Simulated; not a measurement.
# C4H7N: single points with varied inputs, part 2 of 2

Gaussian basis; the settings change from run to run. Earlier steps stand in the parts before.

## 6. revPBE/aug-cc-pVTZ

This run has a grid of angular degree 47, the search for lower states set to full.

The input, in.yaml:

```yaml
crystal:
  periodic: [false, false, false]
  atoms:
    - {symbol: C, position_ang: [-1.393552, -0.770336, 0.181824]}
    - {symbol: C, position_ang: [0.034925, -0.537005, -0.272881]}
    - {symbol: C, position_ang: [0.558232, 0.822180, 0.192633]}
    - {symbol: C, position_ang: [1.926579, 1.070057, -0.230188]}
    - {symbol: N, position_ang: [3.009142, 1.245256, -0.575086]}
    - {symbol: H, position_ang: [-1.757030, -1.742606, -0.155401]}
    - {symbol: H, position_ang: [-2.067072, -0.007100, -0.217301]}
    - {symbol: H, position_ang: [-1.472243, -0.746053, 1.272090]}
    - {symbol: H, position_ang: [0.690625, -1.321328, 0.114400]}
    - {symbol: H, position_ang: [0.100654, -0.588210, -1.362903]}
    - {symbol: H, position_ang: [-0.072182, 1.627516, -0.197624]}
    - {symbol: H, position_ang: [0.518921, 0.892329, 1.284339]}
basis:
  gaussian: {orbitals: aug-cc-pVTZ, final_grid: {core_spheres: 20, valence_spheres: 16, degree: 47}}
hamiltonian: {xc: {name: revPBE}}
scf: {lower_state_search: full}
output: {forces: true}
```

Run with:

```
dft run in.yaml --threads 4 --pin off --events-out ev --progress --plain --max-ram 10444MiB
```

Output (excerpt; [...] marks lines left out):

```text
Functional definition: revPBE
  name "revPBE"
  cite "Zhang & Yang, Phys. Rev. Lett. 80, 890 (1998) doi:10.1103/PhysRevLett.80.890"
  cite "Perdew, Burke & Ernzerhof, Phys. Rev. Lett. 77, 3865 (1996) doi:10.1103/PhysRevLett.77.3865"
[...]
1441 factors; their error is unknown
[...]
mean field -5752.31185018 eV, -211.3935614371 hartree, gradient 5.3e-5 eV, S^2 0.000000; 0 other end points of the search recorded, 0 dependent functions left out
[...]
reference -5752.31192991 eV, -211.3935643673 hartree; 19, 19 occupied and 372, 372 virtual orbitals, 1441 factors
Total energy: -5752.31192991 eV, -211.3935643673 hartree
Atom 0 at    -1.393552    -0.770336     0.181824 Å, force    -0.189501    -0.066487     0.042619 eV/Å
Atom 1 at     0.034925    -0.537005    -0.272881 Å, force     0.040351    -0.153333    -0.092162 eV/Å
Atom 2 at     0.558232     0.822180     0.192633 Å, force     0.062190     0.148586     0.048919 eV/Å
Atom 3 at     1.926579     1.070057    -0.230188 Å, force    -1.395840    -0.165192     0.474672 eV/Å
Atom 4 at     3.009142     1.245256    -0.575086 Å, force     1.816273     0.292485    -0.579340 eV/Å
Atom 5 at    -1.757030    -1.742606    -0.155401 Å, force    -0.102190    -0.223826    -0.070263 eV/Å
Atom 6 at    -2.067072    -0.007100    -0.217301 Å, force    -0.172003     0.157525    -0.081458 eV/Å
Atom 7 at    -1.472243    -0.746053     1.272090 Å, force    -0.042319    -0.003706     0.243332 eV/Å
Atom 8 at     0.690625    -1.321328     0.114400 Å, force     0.145396    -0.184187     0.075776 eV/Å
Atom 9 at     0.100654    -0.588210    -1.362903 Å, force     0.017470    -0.025240    -0.244715 eV/Å
Atom 10 at    -0.072182     1.627516    -0.197624 Å, force    -0.155764     0.193470    -0.073588 eV/Å
Atom 11 at     0.518921     0.892329     1.284339 Å, force    -0.024063     0.029905     0.256210 eV/Å
Dipole moment:    -0.820260    -0.212389     0.221825 e Å
```

It took 9.5 s on 4 threads of Arm Neoverse V1, shared host; peak memory 0.66 GiB.

Largest force 1.929 eV/Å, dipole 4.21 D.

## 7. B2GP-PLYP/x2c-TZVPPall

This run has charge +1, multiplicity 2.

in.yaml, as its differences from that of step 6:

```diff
@@ -16,5 +16,5 @@
 basis:
-  gaussian: {orbitals: aug-cc-pVTZ, final_grid: {core_spheres: 20, valence_spheres: 16, degree: 47}}
-hamiltonian: {xc: {name: revPBE}}
-scf: {lower_state_search: full}
-output: {forces: true}
+  gaussian: {orbitals: x2c-TZVPPall}
+total_charge: 1
+magnetization: {spin_polarized: true, initial_magnetization: 1}
+hamiltonian: {xc: {name: B2GP-PLYP}}
```

Launched as before.

Output (excerpt; [...] marks lines left out):

```text
Functional definition: B2GP-PLYP
  name "B2GP-PLYP"
  cite "Karton, Tarnopolsky, Lamère, Schatz & Martin, J. Phys. Chem. A 112, 12868 (2008) doi:10.1021/jp801805p"
  cite "Becke, Phys. Rev. A 38, 3098 (1988) doi:10.1103/PhysRevA.38.3098"
  cite "Lee, Yang & Parr, Phys. Rev. B 37, 785 (1988) doi:10.1103/PhysRevB.37.785"
[...]
1488 factors; integrals over basis functions are off by at most 9.7e-4 eV
[...]
mean field -5729.36369417 eV, -210.5502322585 hartree, gradient 2.5e-6 eV, S^2 0.759993; 4 other end points of the search recorded, 0 dependent functions left out
5 core orbitals not correlated: weight in the atoms' cores, before any rotation towards them, 1.000 or more for the frozen orbitals, at most 0.000 for the correlated occupied ones
reference -5729.36381502 eV, -210.5502366999 hartree; 14, 13 occupied and 234, 235 virtual orbitals, 1488 factors
second order -25.17908824 eV of doubles, -0.00000000 eV of singles
Total energy: -5738.42828679 eV, -210.8833498931 hartree
Relativity: scalar
```

Wall time 37 s (4 threads of Arm Neoverse V1, shared host); peak memory 0.89 GiB.

⟨S²⟩ 0.760.

## 8. PBE0-DH/def2-mTZVPP

Set apart from the defaults: a point charge of 2.00 e beside it, high accuracy.

in.yaml, as its differences from that of step 7:

```diff
@@ -16,5 +16,4 @@
 basis:
-  gaussian: {orbitals: x2c-TZVPPall}
-total_charge: 1
-magnetization: {spin_polarized: true, initial_magnetization: 1}
-hamiltonian: {xc: {name: B2GP-PLYP}}
+  gaussian: {orbitals: def2-mTZVPP, point_charges: [{charge: 2.00, position_ang: [7.960, 0.106, 0.262]}]}
+hamiltonian: {xc: {name: PBE0-DH}}
+accuracy: high
```

Same command.

Output (excerpt; [...] marks lines left out):

```text
Functional definition: PBE0-DH
  name "PBE0-DH"
  cite "Brémond & Adamo, J. Chem. Phys. 135, 024106 (2011) doi:10.1063/1.3604569"
  cite "Perdew, Burke & Ernzerhof, Phys. Rev. Lett. 77, 3865 (1996) doi:10.1103/PhysRevLett.77.3865"
[...]
2998 factors; integrals over basis functions are off by at most 1.9e-8 eV
[...]
mean field -5744.11566355 eV, -211.0923571339 hartree, gradient 3.7e-8 eV, S^2 0.000000; 0 other end points of the search recorded, 0 dependent functions left out
5 core orbitals not correlated: weight in the atoms' cores, before any rotation towards them, 1.000 or more for the frozen orbitals, at most 0.000 for the correlated occupied ones
reference -5744.11566532 eV, -211.0923571990 hartree; 14, 14 occupied and 116, 116 virtual orbitals, 2998 factors
second order -25.35511399 eV of doubles, -0.00000000 eV of singles
Total energy: -5747.28505457 eV, -211.2088301056 hartree
```

It took 6.5 s on 4 threads of Arm Neoverse V1, shared host; peak memory 0.58 GiB.

## 9. PBE-QIDH/ANO-RCC-VTZP

Options: the search for lower states set to full.

in.yaml, as its differences from that of step 8:

```diff
@@ -16,4 +16,4 @@
 basis:
-  gaussian: {orbitals: def2-mTZVPP, point_charges: [{charge: 2.00, position_ang: [7.960, 0.106, 0.262]}]}
-hamiltonian: {xc: {name: PBE0-DH}}
-accuracy: high
+  gaussian: {orbitals: ANO-RCC-VTZP}
+hamiltonian: {xc: {name: PBE-QIDH}}
+scf: {lower_state_search: full}
```

Launched as before.

Output (excerpt; [...] marks lines left out):

```text
Functional definition: PBE-QIDH
  name "PBE-QIDH"
  cite "Brémond, Sancho-García, Pérez-Jiménez & Adamo, J. Chem. Phys. 141, 031101 (2014) doi:10.1063/1.4890314"
  cite "Perdew, Burke & Ernzerhof, Phys. Rev. Lett. 77, 3865 (1996) doi:10.1103/PhysRevLett.77.3865"
[...]
1414 factors; integrals over basis functions are off by at most 1.1e-3 eV
[...]
mean field -5740.02792120 eV, -210.9421353735 hartree, gradient 3.7e-6 eV, S^2 0.000000; 0 other end points of the search recorded, 0 dependent functions left out
5 core orbitals not correlated: weight in the atoms' cores, before any rotation towards them, 1.000 or more for the frozen orbitals, at most 0.000 for the correlated occupied ones
reference -5740.02793835 eV, -210.9421360036 hartree; 14, 14 occupied and 229, 229 virtual orbitals, 1414 factors
second order -26.71894020 eV of doubles, -0.00000000 eV of singles
Total energy: -5748.93425175 eV, -211.2694369841 hartree
Relativity: scalar
```

It took 12 s on 4 threads of Arm Neoverse V1, shared host; peak memory 0.78 GiB.

## 10. B3LYP5/ANO-RCC-VTZP

Options: density fitting with def2-universal-jkfit.

in.yaml, as its differences from that of step 9:

```diff
@@ -16,4 +16,4 @@
 basis:
-  gaussian: {orbitals: ANO-RCC-VTZP}
-hamiltonian: {xc: {name: PBE-QIDH}}
-scf: {lower_state_search: full}
+  gaussian: {orbitals: ANO-RCC-VTZP, fitting: {mean_field: def2-universal-jkfit}}
+hamiltonian: {xc: {name: B3LYP5}}
+output: {forces: true}
```

Same command.

Output (excerpt; [...] marks lines left out):

```text
Functional definition: B3LYP5
  name "B3LYP5"
  cite "Stephens, Devlin, Chabalowski & Frisch, J. Phys. Chem. 98, 11623 (1994) doi:10.1021/j100096a001"
  cite "Becke, Phys. Rev. A 38, 3098 (1988) doi:10.1103/PhysRevA.38.3098"
  cite "Lee, Yang & Parr, Phys. Rev. B 37, 785 (1988) doi:10.1103/PhysRevB.37.785"
  cite "Vosko, Wilk & Nusair, Can. J. Phys. 58, 1200 (1980) doi:10.1139/p80-159"
[...]
503 factors; integrals over basis functions are off by at most 5.1e-1 eV
[...]
mean field -5753.27238674 eV, -211.4288605045 hartree, gradient 6.0e-5 eV, S^2 0.000000; 0 other end points of the search recorded, 0 dependent functions left out
[...]
reference -5753.27269295 eV, -211.4288717577 hartree; 19, 19 occupied and 229, 229 virtual orbitals, 503 factors
Total energy: -5753.27269295 eV, -211.4288717577 hartree
Relativity: scalar
[...]
Atom 2 at     0.558232     0.822180     0.192633 Å, force    -0.069050     0.220157     0.136794 eV/Å
Atom 3 at     1.926579     1.070057    -0.230188 Å, force     0.183788     0.061000    -0.043204 eV/Å
Atom 4 at     3.009142     1.245256    -0.575086 Å, force     0.029657     0.006013    -0.008812 eV/Å
Atom 5 at    -1.757030    -1.742606    -0.155401 Å, force     0.004718     0.046288     0.021056 eV/Å
Atom 6 at    -2.067072    -0.007100    -0.217301 Å, force     0.021082    -0.042944     0.022258 eV/Å
Atom 7 at    -1.472243    -0.746053     1.272090 Å, force    -0.008510    -0.006313    -0.051755 eV/Å
Atom 8 at     0.690625    -1.321328     0.114400 Å, force    -0.040505     0.037250    -0.025549 eV/Å
Atom 9 at     0.100654    -0.588210    -1.362903 Å, force    -0.006239    -0.005352     0.060085 eV/Å
Atom 10 at    -0.072182     1.627516    -0.197624 Å, force     0.025791    -0.044291     0.029743 eV/Å
Atom 11 at     0.518921     0.892329     1.284339 Å, force    -0.009233    -0.000482    -0.058473 eV/Å
Dipole moment:    -0.830285    -0.211944     0.226044 e Å
```

Wall time 5.5 s (4 threads of Arm Neoverse V1, shared host); peak memory 0.53 GiB.

Largest force 0.283 eV/Å, dipole 4.26 D.

## 11. The runs in one table

```tsv
level	charge	multiplicity	geometry	functions	energy (eV)	time
PBEsol/cc-pVDZ	0	1	relaxed	105	-5720.037	1.9 s
revPBE/def2-mTZVP	0	1	shaken	116	-5736.901	1.1 s
CAM-B3LYP/pcseg-2	0	1	relaxed	248	-5751.009	4.1 s
B3LYP/aug-cc-pVDZ	1	2	relaxed	178	-5741.529	28 s
revPBE/aug-cc-pVTZ	0	1	relaxed	391	-5752.312	9.5 s
B2GP-PLYP/x2c-TZVPPall	1	2	relaxed	253	-5738.428	37 s
PBE0-DH/def2-mTZVPP	0	1	relaxed, point charge	135	-5747.285	6.5 s
PBE-QIDH/ANO-RCC-VTZP	0	1	relaxed	248	-5748.934	12 s
B3LYP5/ANO-RCC-VTZP	0	1	relaxed	248	-5753.273	5.5 s
```

## 12. What came out

What follows sums up all 2 parts.

```
                                         quantity                         value
                                             runs                             9
                                         quickest      revPBE/def2-mTZVP, 1.1 s
                                          slowest  B2GP-PLYP/x2c-TZVPPall, 37 s
spread of total energies, same state and geometry                       33.2 eV
                  dipole, same state and geometry                3.92 to 4.31 D
```

Run time spans a factor of 32, from revPBE/def2-mTZVP to B2GP-PLYP/x2c-TZVPPall. The jobs differ in tasks and options as well as level. Total energies at one charge and spin differ by 33 eV between levels, so only differences within one level mean anything. At the PBE0-D4/def2-TZVP geometry and in the same state, runs without warnings or point charges leave forces up to 2.98 eV/Å (PBEsol/cc-pVDZ), against 70.8 eV/Å where the atoms were moved. At that geometry and state the dipole changes by 10 % between the lowest and highest value.
